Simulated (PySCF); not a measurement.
PySCF input (TPSSh/def2-TZVPD):

```python
from pyscf import gto, scf, dft

mol = gto.M(
    atom='''
    O    -0.00000000   -0.00000000   -0.67368277
    O     0.00000000    0.00000000    0.67368277
    ''',
    basis='def2-tzvpd',
    charge=-1,
    spin=1,
    symmetry='D2h',
    verbose=4,
)

mf = dft.UKS(mol, xc='tpssh').density_fit(auxbasis='def2-universal-jkfit')
mf.grids.level = 3
mf.conv_tol = 1e-9
mf.max_cycle = 100
mf.max_memory = 1500
mf.kernel()
if not mf.converged:
    mf = mf.newton()
    mf.kernel(mf.make_rdm1())
mf.analyze()
```

Output:

```
PySCF version 2.14.0

[INPUT] verbose = 4
[INPUT] num. atoms = 2
[INPUT] num. electrons = 17
[INPUT] charge = -1
[INPUT] spin (= nelec alpha-beta = 2S) = 1
[INPUT] symmetry D2h subgroup None
[INPUT] Mole.unit = angstrom
[INPUT] Symbol           X                Y                Z      unit          X                Y                Z       unit  Magmom
[INPUT]  1 O      0.000000000000   0.000000000000  -0.673682770000 AA    0.000000000000   0.000000000000  -1.273075930138 Bohr   0.0
[INPUT]  2 O      0.000000000000   0.000000000000   0.673682770000 AA    0.000000000000   0.000000000000   1.273075930138 Bohr   0.0

nuclear repulsion = 25.1359712664761
point group symmetry = Dooh, use subgroup D2h
symmetry origin: [0. 0. 0.]
symmetry axis x: [1. 0. 0.]
symmetry axis y: [0. 1. 0.]
symmetry axis z: [0. 0. 1.]
num. orbitals of irrep Ag = 18
num. orbitals of irrep B1g = 4
num. orbitals of irrep B2g = 9
num. orbitals of irrep B3g = 9
num. orbitals of irrep Au = 4
num. orbitals of irrep B1u = 18
num. orbitals of irrep B2u = 9
num. orbitals of irrep B3u = 9
number of shells = 28
number of NR pGTOs = 110
number of NR cGTOs = 80
basis = def2-tzvpd
ecp = {}

******** <class 'pyscf.df.df_jk.DFSymAdaptedUKS'> ********
method = DFSymAdaptedUKS
initial guess = minao
damping factor = 0
level_shift factor = 0
DIIS = <class 'pyscf.scf.diis.CDIIS'>
diis_start_cycle = 1
diis_space = 8
diis_damp = 0
SCF conv_tol = 1e-09
SCF conv_tol_grad = None
SCF max_cycles = 100
direct_scf = False
number electrons alpha = 9  beta = 8
XC library pyscf.dft.libxc version 7.1.2
    S. Lehtola, C. Steigemann, M. J. T. Oliveira, and M. A. L. Marques,  SoftwareX 7, 1–5 (2018)
XC functionals = tpssh
    V. N. Staroverov, G. E. Scuseria, J. Tao, and J. P. Perdew,  J. Chem. Phys. 119, 12129 (2003)
radial grids:
    Treutler-Ahlrichs [JCP 102, 346 (1995); DOI:10.1063/1.469408] (M4) radial grids

becke partition: Becke, JCP 88, 2547 (1988); DOI:10.1063/1.454033
pruning grids: <function nwchem_prune>
grids dens level: 3
symmetrized grids: D2h
atomic radii adjust function: <function treutler_atomic_radii_adjust>
small_rho_cutoff = 0
[...]
beta  HOMO (B2g) = 0.100581238478135  LUMO (B3g) = 0.171065042698505
  HOMO = 0.100581238478  LUMO = 0.171065042699  gap/eV = 1.91796
Extra cycle  E= -150.40366828885  delta_E= 7.9e-12  |g|= 6.29e-06  |ddm|= 1.58e-05
converged SCF energy = -150.40366828885  <S^2> = 0.75641103  2S+1 = 2.0064008
**** SCF Summaries ****
Total Energy =                        -150.403668288849985
Nuclear Repulsion Energy =              25.135971266476062
One-electron Energy =                 -262.327009945814666
Two-electron Energy =                   86.787370390488618
Two-electron Coulomb Energy =          104.055653845456163
DFT Exchange-Correlation Energy =      -17.268283454967541
HOMO-LUMO gap [eV] =                     1.917962004798575
Wave-function symmetry = B3g
alpha occupancy for each irrep:     Ag  B1g  B2g  B3g   Au  B1u  B2u  B3u
                                     3    0    1    1    0    2    1    1
beta  occupancy for each irrep:     Ag  B1g  B2g  B3g   Au  B1u  B2u  B3u
                                     3    0    1    0    0    2    1    1
**** MO energy ****
alpha MO #1 (Ag #1), energy= -18.8110786363836 occ= 1
alpha MO #2 (B1u #1), energy= -18.8110503697313 occ= 1
alpha MO #3 (Ag #2), energy= -0.792798526542015 occ= 1
alpha MO #4 (B1u #2), energy= -0.469556158766679 occ= 1
alpha MO #5 (Ag #3), energy= -0.138379588537305 occ= 1
alpha MO #6 (B2u #1), energy= -0.135834255512777 occ= 1
alpha MO #7 (B3u #1), energy= -0.0953780194780644 occ= 1
alpha MO #8 (B3g #1), energy= 0.0454201034434666 occ= 1
alpha MO #9 (B2g #1), energy= 0.0891385317651903 occ= 1
alpha MO #10 (B1u #3), energy= 0.189679082833706 occ= 0
alpha MO #11 (Ag #4), energy= 0.239025742729211 occ= 0
alpha MO #12 (B2u #2), energy= 0.251624747984859 occ= 0
alpha MO #13 (B3u #2), energy= 0.254806364412443 occ= 0
alpha MO #14 (B3g #2), energy= 0.276275745681571 occ= 0
alpha MO #15 (B2g #2), energy= 0.277418422133011 occ= 0
alpha MO #16 (Ag #5), energy= 0.304349443003332 occ= 0
alpha MO #17 (B1u #4), energy= 0.367952386305497 occ= 0
alpha MO #18 (B1u #5), energy= 0.476985252358631 occ= 0
alpha MO #19 (Ag #6), energy= 0.563948721647499 occ= 0
alpha MO #20 (B1g #1), energy= 0.563999903847695 occ= 0
alpha MO #21 (Ag #7), energy= 0.651010254443015 occ= 0
alpha MO #22 (B1u #6), energy= 0.656763116739491 occ= 0
alpha MO #23 (B3g #3), energy= 0.68786585420662 occ= 0
alpha MO #24 (B2u #3), energy= 0.693411686342651 occ= 0
alpha MO #25 (B2g #3), energy= 0.693565641660727 occ= 0
alpha MO #26 (B3u #3), energy= 0.698524073260872 occ= 0
alpha MO #27 (Au #1), energy= 0.708330452611512 occ= 0
alpha MO #28 (B1u #7), energy= 0.708407372153367 occ= 0
alpha MO #29 (B2u #4), energy= 0.803411839081357 occ= 0
alpha MO #30 (B3u #4), energy= 0.823093229097331 occ= 0
alpha MO #31 (Ag #8), energy= 0.876000546797862 occ= 0
alpha MO #32 (B1u #8), energy= 1.02143710469654 occ= 0
alpha MO #33 (B3g #4), energy= 1.10740647738843 occ= 0
alpha MO #34 (B2g #4), energy= 1.12108339219362 occ= 0
alpha MO #35 (Ag #9), energy= 1.1591842569364 occ= 0
alpha MO #36 (B1u #9), energy= 1.44580704078852 occ= 0
alpha MO #37 (B2u #5), energy= 1.74193964282869 occ= 0
alpha MO #38 (B3u #5), energy= 1.76552626597676 occ= 0
alpha MO #39 (Ag #10), energy= 1.83979772350869 occ= 0
alpha MO #40 (B1g #2), energy= 1.84011315041998 occ= 0
alpha MO #41 (Au #2), energy= 2.08008609429539 occ= 0
alpha MO #42 (B1u #10), energy= 2.08020670279262 occ= 0
alpha MO #43 (Ag #11), energy= 2.16631996145393 occ= 0
alpha MO #44 (B3g #5), energy= 2.3657769786257 occ= 0
alpha MO #45 (B2g #5), energy= 2.39236472927373 occ= 0
alpha MO #46 (B1u #11), energy= 2.67238086940443 occ= 0
alpha MO #47 (B2u #6), energy= 2.83544107563562 occ= 0
alpha MO #48 (B3u #6), energy= 2.86858062331278 occ= 0
alpha MO #49 (Ag #12), energy= 3.11570065661003 occ= 0
alpha MO #50 (Ag #13), energy= 3.24186480154489 occ= 0
alpha MO #51 (B3g #6), energy= 3.24291523095422 occ= 0
alpha MO #52 (B2g #6), energy= 3.27688297504603 occ= 0
alpha MO #53 (B1u #12), energy= 3.48481671304335 occ= 0
alpha MO #54 (B1u #13), energy= 4.48952974701924 occ= 0
alpha MO #55 (B2u #7), energy= 5.01570641367452 occ= 0
alpha MO #56 (B3u #7), energy= 5.0426673333063 occ= 0
alpha MO #57 (Ag #14), energy= 5.08127267696907 occ= 0
alpha MO #58 (B1g #3), energy= 5.08267825750483 occ= 0
alpha MO #59 (Ag #15), energy= 5.23813916998163 occ= 0
alpha MO #60 (B2u #8), energy= 5.38219162750778 occ= 0
alpha MO #61 (B3u #8), energy= 5.38221146734424 occ= 0
alpha MO #62 (B2g #7), energy= 5.50365759782894 occ= 0
alpha MO #63 (B3g #7), energy= 5.50366006212382 occ= 0
alpha MO #64 (Au #3), energy= 5.84006667872164 occ= 0
alpha MO #65 (B1u #14), energy= 5.84017128679532 occ= 0
alpha MO #66 (B3g #8), energy= 6.37958994157327 occ= 0
alpha MO #67 (B2g #8), energy= 6.41219393177897 occ= 0
alpha MO #68 (Ag #16), energy= 6.57672218588931 occ= 0
alpha MO #69 (B1g #4), energy= 6.57674219746016 occ= 0
alpha MO #70 (B1u #15), energy= 6.7181291853007 occ= 0
alpha MO #71 (Au #4), energy= 6.72199609415142 occ= 0
alpha MO #72 (B2u #9), energy= 6.72396436957843 occ= 0
alpha MO #73 (B3u #9), energy= 6.75901562939026 occ= 0
alpha MO #74 (B1u #16), energy= 6.81579413138976 occ= 0
alpha MO #75 (B3g #9), energy= 7.32444099078683 occ= 0
alpha MO #76 (B2g #9), energy= 7.35555411331738 occ= 0
alpha MO #77 (Ag #17), energy= 7.5070194446904 occ= 0
alpha MO #78 (B1u #17), energy= 8.68889605294181 occ= 0
alpha MO #79 (Ag #18), energy= 43.6235636267772 occ= 0
alpha MO #80 (B1u #18), energy= 44.4252725921136 occ= 0
beta  MO #1 (Ag #1), energy= -18.7960104741906 occ= 1
beta  MO #2 (B1u #1), energy= -18.7959562763089 occ= 1
beta  MO #3 (Ag #2), energy= -0.763698484406589 occ= 1
beta  MO #4 (B1u #2), energy= -0.427987743746968 occ= 1
beta  MO #5 (Ag #3), energy= -0.123317927511621 occ= 1
beta  MO #6 (B3u #1), energy= -0.0861409640066335 occ= 1
beta  MO #7 (B2u #1), energy= -0.0549262167697402 occ= 1
beta  MO #8 (B2g #1), energy= 0.100581238478135 occ= 1
beta  MO #9 (B3g #1), energy= 0.171065042698505 occ= 0
beta  MO #10 (B1u #3), energy= 0.191858134494204 occ= 0
beta  MO #11 (Ag #4), energy= 0.241641987206577 occ= 0
beta  MO #12 (B3u #2), energy= 0.255285759561279 occ= 0
beta  MO #13 (B2u #2), energy= 0.257490407123508 occ= 0
beta  MO #14 (B2g #2), energy= 0.278312502730126 occ= 0
beta  MO #15 (B3g #2), energy= 0.287088505519592 occ= 0
beta  MO #16 (Ag #5), energy= 0.305926847031152 occ= 0
beta  MO #17 (B1u #4), energy= 0.380701605322621 occ= 0
beta  MO #18 (B1u #5), energy= 0.487241362882607 occ= 0
beta  MO #19 (B1g #1), energy= 0.568399023166147 occ= 0
beta  MO #20 (Ag #6), energy= 0.56849198859679 occ= 0
beta  MO #21 (Ag #7), energy= 0.652679215280791 occ= 0
beta  MO #22 (B1u #6), energy= 0.661402656758533 occ= 0
```
